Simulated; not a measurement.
K2S (anti-fluorite, space group No. 225), plane-wave PAW PBE, all energies at zero smearing, with the estimated change up to a 700 eV cutoff added, with one set of potentials and settings (totals compare only within such a set). Cell of 3 atoms (2 K, 1 S): -3980.860 eV.

| element | reference phase | E (eV/atom) |
|---|---|---|
| K | Im-3m, 1 atoms in the cell | -1537.7858 |
| S | Fddd, 32 atoms in the cell | -902.0599 |

Formation energy per atom, worked out: (-3980.860 − 2×(-1537.7858) − 1×(-902.0599))/3 = -1.076 eV/atom (-104 kJ per mol of atoms), at 0 K, without zero-point energy or fitted corrections.

Measured, for comparison: ΔH_f (eV/atom) -1.31 [room temperature; 298 K; as given in Yubo Zhang, Daniil A. Kitchaev, Julia Yang et al., npj Computational Materials (2018), doi:10.1038/s41524-018-0065-z] against -1.08. The calculation is for a static lattice.

Space group Fm-3m (anti-fluorite). Symmetry was held in the PBE relaxation. The references are the lowest solids computed at this level, not always the standard phases.

Potentials: the later of the program's two PAW sets.
